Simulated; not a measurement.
ScB₂ in space group P6/mmm (No. 191; Sc on 1a, B on 2d), PBE (plane waves, PAW), all energies at zero smearing, with the estimated change up to a 700 eV cutoff added, with one set of potentials and settings (totals compare only within such a set). Cell of 3 atoms (1 Sc, 2 B): -2450.171 eV.

```
element                reference phase  E (eV/atom)
-------  -----------------------------  -----------
Sc       P6_3/mmc, 2 atoms in the cell   -2135.8097
B           R-3m, 12 atoms in the cell    -155.9161
```

Formation energy per atom, worked out: (-2450.171 − 1×(-2135.8097) − 2×(-155.9161))/3 = -0.843 eV/atom (-81 kJ per mol of atoms), at 0 K, without zero-point energy or fitted corrections.

Measured, for comparison: ΔH_f (eV/atom) -1.06 [room temperature; 298 K; as given in Amanda Wang, Ryan Kingsbury, Matthew McDermott et al., Scientific Reports (2021), doi:10.1038/s41598-021-94550-5] against -0.84. The calculation is for a static lattice.

The workflow started from a Materials Project entry (that database holds measured and hypothetical structures alike); the Crystallography Open Database files this formula in space group No. 191, but the cells were not matched. Its standing as an ambient phase is unchecked. The PBE relaxation kept the symmetry of its start; its stability against distortions is not shown here. The run is not spin-polarised. The references are the lowest solids computed at this level, not always the standard phases.

Potentials: the later of the program's two PAW sets.
